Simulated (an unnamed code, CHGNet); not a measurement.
For rock-salt MgS, the machine-learned potential CHGNet-r²SCAN (trained on r²SCAN data) gives:

- lattice constant a = 5.193 Å
- enthalpy of formation = -1.701 eV/atom

Task: What does r²SCAN+rVV10 (PAW; the unnamed code) give for the same quantities?

Result: 
- lattice constant a: 5.189 Å (drops by 0.1 %)
- formation enthalpy: -1.699 eV/atom (moves by +0.002 eV/atom)

For comparison: lattice constant a 5.188 Å (measured, corrected for zero-point motion; as tabulated in Goldzak et al. (2022), arXiv:2208.04865); formation enthalpy -1.79 eV/atom (measured, 298 K, no zero-point or thermal correction; as tabulated in Zhang et al. (2018), doi:10.1038/s41524-018-0065-z).

Changes are worked out from the printed values.

Unless a cell is named, each level is at its own relaxed cell (CHGNet-r²SCAN 17.51, r²SCAN+rVV10 17.47 Å³/atom).

The unnamed code's density-functional and Hartree–Fock values are scalar-relativistic unless marked +SOC, with PAW data made under PBE.
